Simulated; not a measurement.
# AlS (quartet): correlated methods under varied settings

What do other methods and options give for AlS (quartet) at this geometry, and how long do they take?

Computed with an electronic-structure code, Gaussian basis. Level: the settings change from run to run.

13 further runs of the same task are left out: 6 that didn't finish, 7 set aside as unsound or not needed. Runs told in other sessions of the task aren't counted.

### Step 1. What is computed

The geometry is a PBE0/def2-TZVP stationary point (not a proven minimum).

2 atoms, charge 0, spin multiplicity 4.

Atoms are counted from 1 here; the program's logs count them from 0.

Bond lengths: Al1–S2 2.241 Å.

As a file:

| atom | x (Å) | y (Å) | z (Å) |
| --- | --- | --- | --- |
| Al1 | 0.0000 | 0.0000 | 0.0000 |
| S2 | 0.0000 | 0.0000 | 2.2408 |

### Step 2. CCSD(T) on ROHF/6-31G

File in.yaml:

```yaml
crystal:
  periodic: [false, false, false]
  atoms:
    - {symbol: Al, position_ang: [0.000000, 0.000000, 0.000000]}
    - {symbol: S, position_ang: [0.000000, 0.000000, 2.240800]}
basis:
  gaussian: {orbitals: 6-31G}
magnetization: {spin_polarized: false, initial_magnetization: 3}
correlation: {method: ccsd_t, electrons: valence}
scf: {lower_state_search: light}
```

Launch:

```console
> dft run in.yaml --threads 1 --pin off --events-out ev --progress --plain --max-ram 2393MiB
```

Standard output (excerpt; [...] marks lines left out):

```text
Functional definition: HF
  name "HF"
  cite "Fock, Z. Phys. 61, 126 (1930) doi:10.1007/BF01340294"
  parent pbe
[...]
278 factors; integrals over basis functions are off by at most 1.1e-4 eV
[...]
mean field -17396.92371508 eV, -639.3251544707 hartree, gradient 2.5e-6 eV, S^2 3.750000; 14 other end points of the search recorded, 0 dependent functions left out
[...]
determinant -17396.92371508 eV, -639.3251544707 hartree, with singles and doubles -17398.51232376 eV, -639.3835347629 hartree
determinant -17396.69550342 eV, -639.3167678468 hartree, with singles and doubles -17398.25236736 eV, -639.3739815413 hartree
determinant -17394.89698845 eV, -639.2506736407 hartree, with singles and doubles -17396.45267893 eV, -639.3078442117 hartree
determinant -17394.59906435 eV, -639.2397251322 hartree, with singles and doubles -17396.10824941 eV, -639.2951866603 hartree
determinant -17393.88823825 eV, -639.2136027548 hartree, with singles and doubles -17395.79603335 eV, -639.2837129316 hartree
determinant -17396.92371508 eV, -639.3251544707 hartree, with singles and doubles -17398.53676552 eV, -639.3844329811 hartree
determinant -17396.69550342 eV, -639.3167678468 hartree, with singles and doubles -17398.25817662 eV, -639.3741950277 hartree
[...]
10 core orbitals not correlated: weight in the atoms' cores, before any rotation towards them, 1.000 or more for the frozen orbitals, at most 0.000 for the correlated occupied ones
reference -17396.92371508 eV, -639.3251544707 hartree; 6, 3 occupied and 10, 13 virtual orbitals, 278 factors
second order -1.19780262 eV of doubles, -0.01946437 eV of singles
cycle   1  -1.61305086 eV  change   -4.1e-7 eV  update   2.6e-6
perturbative correction -0.07335394 eV, -0.0026957075 hartree
Total energy: -17398.61011987 eV, -639.3871287038 hartree
```

Wall time 1.4 s (1 thread of Arm Neoverse V2, shared host).

From the report: correlation -1.6864 eV; T1 0.030; largest double amplitude 0.22.

### Step 3. BCCD(T)/6-31G

File in.yaml:

```yaml
crystal:
  periodic: [false, false, false]
  atoms:
    - {symbol: Al, position_ang: [0.000000, 0.000000, 0.000000]}
    - {symbol: S, position_ang: [0.000000, 0.000000, 2.240800]}
basis:
  gaussian: {orbitals: 6-31G}
magnetization: {spin_polarized: true, initial_magnetization: 3}
hamiltonian: {xc: {name: PBE0}}
correlation: {method: bccd_t, electrons: all}
```

Same command.

Standard output (excerpt; [...] marks lines left out):

```text
Functional definition: PBE0
  name "PBE0"
  cite "Adamo & Barone, J. Chem. Phys. 110, 6158 (1999) doi:10.1063/1.478522"
  cite "Perdew, Burke & Ernzerhof, Phys. Rev. Lett. 77, 3865 (1996) doi:10.1103/PhysRevLett.77.3865"
  parent pbe
[...]
278 factors; integrals over basis functions are off by at most 1.1e-4 eV
[...]
mean field -17420.72425058 eV, -640.1998080180 hartree, gradient 4.9e-6 eV, S^2 3.752523; 6 other end points of the search recorded, 0 dependent functions left out
reference -17396.76226595 eV, -639.3192213248 hartree; 16, 13 occupied and 10, 13 virtual orbitals, 278 factors
second order -1.49190127 eV of doubles, -0.15683263 eV of singles
cycle   1  -1.76310482 eV  change   -1.2e-1 eV  update   6.4e-2
[...]
cycle  14  -1.91757726 eV  change    5.2e-6 eV  update   1.5e-5
perturbative correction -0.08724773 eV, -0.0032062949 hartree
Total energy: -17398.76709095 eV, -639.3928972843 hartree
```

Run time: 3 s. Hardware: 1 thread of Arm Neoverse V2, shared host.

From the report: ⟨S²⟩ of the determinant 3.753 (pure quartet: 3.75); correlation -2.0048 eV; largest double amplitude 0.21.

### Step 4. MRCISD+Q(relaxed)(5,6)/STO-3G

File in.yaml:

```yaml
crystal:
  periodic: [false, false, false]
  atoms:
    - {symbol: Al, position_ang: [0.000000, 0.000000, 0.000000]}
    - {symbol: S, position_ang: [0.000000, 0.000000, 2.240800]}
basis:
  gaussian: {orbitals: STO-3G}
magnetization: {spin_polarized: false, initial_magnetization: 3}
correlation: {method: fic_mrcisd_q_relaxed, electrons: outside_noble_gas, active_space: {window: {electrons: 5, orbitals: 6}}}
```

The command is unchanged.

Standard output:

```text
Functional definition: HF
  name "HF"
  cite "Fock, Z. Phys. 61, 126 (1930) doi:10.1007/BF01340294"
  parent pbe
  exchange = exact_x
  correlation = 0
186 factors; integrals over basis functions are off by at most 8.7e-6 eV
mean field evaluation 1: about -17197.7792 eV, gradient 3.5e0 eV
mean field evaluation 2: about -17197.7901 eV, gradient 3.5e0 eV
mean field evaluation 4: about -17198.0328 eV, gradient 1.1e0 eV
mean field evaluation 8: about -17198.0903 eV, gradient 5.3e-3 eV
mean field evaluation 16: about -17198.2355 eV, gradient 4.5e-3 eV
mean field evaluation 32: about -17198.2357 eV, gradient 1.0e-5 eV
mean field evaluation 64: about -17196.0615 eV, gradient 7.6e-2 eV
mean field evaluation 96: about -17196.4091 eV, gradient 1.9e0 eV
mean field -17198.23547788 eV, -632.0234964293 hartree, gradient 1.4e-6 eV, S^2 3.750000; 12 other end points of the search recorded, 0 dependent functions left out
reference -17198.23547788 eV, -632.0234964293 hartree; 16, 13 occupied and 2, 5 virtual orbitals, 186 factors
state -17198.81519562 eV, -632.0448006635 hartree
contracted CI cycle   1: correlation 0.00000000 eV, 0.0000000000 hartree, residual 2.04e0 eV
contracted CI cycle   2: correlation -0.16661932 eV, -0.0061231470 hartree, residual 6.88e-1 eV
contracted CI cycle   3: correlation -0.19243648 eV, -0.0070719100 hartree, residual 3.44e-1 eV
contracted CI cycle   4: correlation -0.19860249 eV, -0.0072985068 hartree, residual 2.42e-1 eV
contracted CI cycle   5: correlation -0.20381109 eV, -0.0074899195 hartree, residual 2.44e-1 eV
contracted CI cycle   6: correlation -0.22323421 eV, -0.0082037060 hartree, residual 6.11e-1 eV
contracted CI cycle   7: correlation -0.25860026 eV, -0.0095033843 hartree, residual 3.86e-1 eV
contracted CI cycle   8: correlation -0.26647589 eV, -0.0097928085 hartree, residual 1.96e-1 eV
contracted CI cycle   9: correlation -0.26791351 eV, -0.0098456400 hartree, residual 7.05e-2 eV
contracted CI cycle  10: correlation -0.26807508 eV, -0.0098515775 hartree, residual 1.68e-2 eV
contracted CI cycle  11: correlation -0.26808543 eV, -0.0098519580 hartree, residual 6.42e-3 eV
contracted CI cycle  12: correlation -0.26808727 eV, -0.0098520255 hartree, residual 4.31e-3 eV
contracted CI cycle  13: correlation -0.26808864 eV, -0.0098520758 hartree, residual 3.53e-3 eV
contracted CI cycle  14: correlation -0.26808931 eV, -0.0098521003 hartree, residual 1.72e-3 eV
contracted CI cycle  15: correlation -0.26808945 eV, -0.0098521054 hartree, residual 7.13e-4 eV
contracted CI cycle  16: correlation -0.26808946 eV, -0.0098521061 hartree, residual 2.02e-4 eV
contracted CI cycle  17: correlation -0.26808946 eV, -0.0098521061 hartree, residual 8.15e-5 eV
state -17198.81519562 eV, -632.0448006635 hartree; corrected -17199.21085216 eV, -632.0593407732 hartree
state -17198.37360523 eV, -632.0285725160 hartree
contracted CI cycle   1: correlation -0.00000000 eV, -0.0000000000 hartree, residual 4.10e0 eV
contracted CI cycle   2: correlation -0.65825481 eV, -0.0241904182 hartree, residual 1.52e0 eV
contracted CI cycle   3: correlation -0.73665387 eV, -0.0270715305 hartree, residual 5.61e-1 eV
contracted CI cycle   4: correlation -0.74842472 eV, -0.0275041011 hartree, residual 2.66e-1 eV
contracted CI cycle   5: correlation -0.75063932 eV, -0.0275854861 hartree, residual 1.08e-1 eV
contracted CI cycle   6: correlation -0.75113359 eV, -0.0276036501 hartree, residual 4.37e-2 eV
contracted CI cycle   7: correlation -0.75121139 eV, -0.0276065095 hartree, residual 1.79e-2 eV
contracted CI cycle   8: correlation -0.75122188 eV, -0.0276068948 hartree, residual 6.20e-3 eV
contracted CI cycle   9: correlation -0.75122319 eV, -0.0276069431 hartree, residual 1.93e-3 eV
contracted CI cycle  10: correlation -0.75122331 eV, -0.0276069474 hartree, residual 5.07e-4 eV
state -17198.37360523 eV, -632.0285725160 hartree; corrected -17199.15899674 eV, -632.0574351216 hartree
state -17198.81519562 eV, -632.0448006635 hartree; corrected -17199.21085216 eV, -632.0593407732 hartree
Total energy: -17199.21085216 eV, -632.0593407732 hartree
```

Run time: 1.1 s. Hardware: 1 thread of Arm Neoverse V2, shared host.

From the report: 17 determinants; active occupations 1.96, 1.00, 1.00, 1.00, 0.03, 0.01.

### Step 5. MRCISD+Q(11,7)/6-31G

File in.yaml:

```yaml
crystal:
  periodic: [false, false, false]
  atoms:
    - {symbol: Al, position_ang: [0.000000, 0.000000, 0.000000]}
    - {symbol: S, position_ang: [0.000000, 0.000000, 2.240800]}
basis:
  gaussian: {orbitals: 6-31G}
magnetization: {spin_polarized: false, initial_magnetization: 3}
correlation: {method: fic_mrcisd_q, electrons: all, active_space: {window: {electrons: 11, orbitals: 7}}}
```

Launched as before.

Standard output (excerpt; [...] marks lines left out):

```text
Functional definition: HF
  name "HF"
  cite "Fock, Z. Phys. 61, 126 (1930) doi:10.1007/BF01340294"
  parent pbe
[...]
278 factors; integrals over basis functions are off by at most 1.1e-4 eV
[...]
mean field -17396.92371508 eV, -639.3251544707 hartree, gradient 2.5e-6 eV, S^2 3.750000; 12 other end points of the search recorded, 0 dependent functions left out
reference -17396.92371508 eV, -639.3251544707 hartree; 16, 13 occupied and 10, 13 virtual orbitals, 278 factors
state -17396.92870533 eV, -639.3253378591 hartree
contracted CI cycle   1: correlation 0.00000000 eV, 0.0000000000 hartree, residual 1.03e1 eV
contracted CI cycle   2: correlation -1.53740859 eV, -0.0564987236 hartree, residual 2.39e0 eV
contracted CI cycle   3: correlation -1.64267958 eV, -0.0603673611 hartree, residual 7.52e-1 eV
contracted CI cycle   4: correlation -1.65802780 eV, -0.0609313979 hartree, residual 2.94e-1 eV
contracted CI cycle   5: correlation -1.66179971 eV, -0.0610700129 hartree, residual 2.80e-1 eV
contracted CI cycle   6: correlation -1.66413051 eV, -0.0611556683 hartree, residual 2.31e-1 eV
contracted CI cycle   7: correlation -1.66527414 eV, -0.0611976958 hartree, residual 9.63e-2 eV
contracted CI cycle   8: correlation -1.66548554 eV, -0.0612054647 hartree, residual 4.39e-2 eV
contracted CI cycle   9: correlation -1.66551051 eV, -0.0612063822 hartree, residual 1.57e-2 eV
contracted CI cycle  10: correlation -1.66551351 eV, -0.0612064927 hartree, residual 4.67e-3 eV
contracted CI cycle  11: correlation -1.66551375 eV, -0.0612065013 hartree, residual 1.87e-3 eV
state -17396.92870533 eV, -639.3253378591 hartree; corrected -17398.70417897 eV, -639.3905853120 hartree
WARN: 2 active orbitals are nearly empty or full. The corrections depend on them more than the energy does, and are more stable in an active space without them
Total energy: -17398.70417897 eV, -639.3905853120 hartree
```

It took 3 s on 1 thread of Arm Neoverse V2, shared host.

From the report: 16 determinants; active occupations 2.00, 2.00, 2.00, 2.00, 1.00, 1.00, 1.00. The report marks this result as in doubt.

### Step 6. BCCD on UHF/cc-pVDZ

File in.yaml:

```yaml
crystal:
  periodic: [false, false, false]
  atoms:
    - {symbol: Al, position_ang: [0.000000, 0.000000, 0.000000]}
    - {symbol: S, position_ang: [0.000000, 0.000000, 2.240800]}
basis:
  gaussian: {orbitals: cc-pVDZ, fitting: {mean_field: def2-universal-jkfit}}
magnetization: {spin_polarized: true, initial_magnetization: 3}
correlation: {method: bccd, electrons: valence}
```

The command is unchanged.

Standard output (excerpt; [...] marks lines left out):

```text
Functional definition: HF
  name "HF"
  cite "Fock, Z. Phys. 61, 126 (1930) doi:10.1007/BF01340294"
  parent pbe
[...]
256 factors; integrals over basis functions are off by at most 5.1e-2 eV
[...]
mean field -17398.73860827 eV, -639.3918505654 hartree, gradient 2.2e-6 eV, S^2 3.763140; 13 other end points of the search recorded, 0 dependent functions left out
determinant -17398.73860827 eV, -639.3918505654 hartree, with singles and doubles -17402.82108893 eV, -639.5418789625 hartree
determinant -17398.49368708 eV, -639.3828498777 hartree, with singles and doubles -17402.57842216 eV, -639.5329611230 hartree
determinant -17396.64347294 eV, -639.3148557622 hartree, with singles and doubles -17400.92011976 eV, -639.4720196339 hartree
determinant -17396.38021954 eV, -639.3051813780 hartree, with singles and doubles -17400.39745198 eV, -639.4528119472 hartree
determinant -17395.65967898 eV, -639.2787020010 hartree, with singles and doubles -17400.06115119 eV, -639.4404531213 hartree
determinant -17398.73860827 eV, -639.3918505654 hartree, with singles and doubles -17402.82388342 eV, -639.5419816580 hartree
determinant -17398.49368708 eV, -639.3828498777 hartree, with singles and doubles -17402.58028870 eV, -639.5330297173 hartree
10 core orbitals not correlated: weight in the atoms' cores, before any rotation towards them, 1.000 or more for the frozen orbitals, at most 0.000 for the correlated occupied ones
reference -17398.73860827 eV, -639.3918505654 hartree; 6, 3 occupied and 20, 23 virtual orbitals, 256 factors
second order -3.42890216 eV of doubles, -0.00000000 eV of singles
cycle   1  -4.07975208 eV  change    5.5e-3 eV  update   9.9e-3
[...]
cycle   9  -4.07883618 eV  change   -7.8e-8 eV  update   6.6e-6
Total energy: -17402.81744445 eV, -639.5417450303 hartree
```

It took 2.1 s on 1 thread of Arm Neoverse V2, shared host.

From the report: ⟨S²⟩ of the determinant 3.763 (pure quartet: 3.75); correlation -4.0788 eV; largest double amplitude 0.06.

### Step 7. CCSD(T) on UHF/6-31G*

File in.yaml:

```yaml
crystal:
  periodic: [false, false, false]
  atoms:
    - {symbol: Al, position_ang: [0.000000, 0.000000, 0.000000]}
    - {symbol: S, position_ang: [0.000000, 0.000000, 2.240800]}
basis:
  gaussian: {orbitals: "6-31G*"}
magnetization: {spin_polarized: true, initial_magnetization: 3}
hamiltonian: {pseudopotentials: {relativity: none}}
correlation: {method: ccsd_t, electrons: valence}
```

Launched as before.

Standard output (excerpt; [...] marks lines left out):

```text
Functional definition: HF
  name "HF"
  cite "Fock, Z. Phys. 61, 126 (1930) doi:10.1007/BF01340294"
  parent pbe
[...]
331 factors; integrals over basis functions are off by at most 9.9e-4 eV
[...]
mean field -17397.79315801 eV, -639.3571059091 hartree, gradient 2.1e-6 eV, S^2 3.761218; 13 other end points of the search recorded, 0 dependent functions left out
determinant -17397.79315801 eV, -639.3571059091 hartree, with singles and doubles -17401.62285798 eV, -639.4978447870 hartree
determinant -17397.55389377 eV, -639.3483131104 hartree, with singles and doubles -17401.38067694 eV, -639.4889447981 hartree
determinant -17395.68231978 eV, -639.2795340350 hartree, with singles and doubles -17399.72029349 eV, -639.4279268319 hartree
determinant -17395.43651909 eV, -639.2705010263 hartree, with singles and doubles -17399.15135283 eV, -639.4070186481 hartree
determinant -17394.80693764 eV, -639.2473643346 hartree, with singles and doubles -17398.96037613 eV, -639.4000003838 hartree
determinant -17397.79315801 eV, -639.3571059091 hartree, with singles and doubles -17401.62642988 eV, -639.4979760519 hartree
determinant -17397.55389377 eV, -639.3483131104 hartree, with singles and doubles -17401.38270667 eV, -639.4890193891 hartree
10 core orbitals not correlated: weight in the atoms' cores, before any rotation towards them, 1.000 or more for the frozen orbitals, at most 0.000 for the correlated occupied ones
reference -17397.79315801 eV, -639.3571059091 hartree; 6, 3 occupied and 22, 25 virtual orbitals, 331 factors
second order -3.19861061 eV of doubles, -0.00000000 eV of singles
cycle   1  -3.83327313 eV  change   -1.3e-6 eV  update   2.4e-6
perturbative correction -0.13456275 eV, -0.0049450898 hartree
Total energy: -17401.76099388 eV, -639.5029211880 hartree
```

Run time: 2.5 s. Hardware: 1 thread of Arm Neoverse V2, shared host.

From the report: ⟨S²⟩ of the determinant 3.761 (pure quartet: 3.75); correlation -3.9678 eV; T1 0.025; largest double amplitude 0.07.

### Step 8. All runs side by side

Where basis and cores are those of an earlier FCI/6-31G run (-17398.7392 eV), and the records show the same count of frozen orbitals and kind of state, the miss against it is given; a blank cell means that this couldn't be shown. † marks a result that the program doubts.

| level | correlated | functions | energy (eV) | from FCI (meV) | time |
| --- | --- | --- | --- | --- | --- |
| CCSD(T) on ROHF/6-31G | valence | 26 | -17398.6101 | 129.1 | 1.4 s |
| BCCD(T)/6-31G (on PBE0 orbitals) | all | 26 | -17398.7671 |  | 3 s |
| MRCISD+Q(relaxed)(5,6)/STO-3G | outside noble gas | 18 | -17199.2109 |  | 1.1 s |
| MRCISD+Q(11,7)/6-31G † | all | 26 | -17398.7042 |  | 3 s |
| BCCD on UHF/cc-pVDZ | valence | 36 | -17402.8174 |  | 2.1 s |
| CCSD(T) on UHF/6-31G* | valence | 38 | -17401.7610 |  | 2.5 s |

### Step 9. Outcome

| quantity | value |
| --- | --- |
| runs | 6 |
| quickest | MRCISD+Q(relaxed)(5,6)/STO-3G, 1.1 s |
| slowest | BCCD(T)/6-31G (on PBE0 orbitals), 3 s |

**Reading.** Total energies in different bases, with other cores or another treatment of relativity can't be set against each other. BCCD(T)/6-31G (on PBE0 orbitals) took 3 times as long as MRCISD+Q(relaxed)(5,6)/STO-3G; the jobs differ in more than the method.
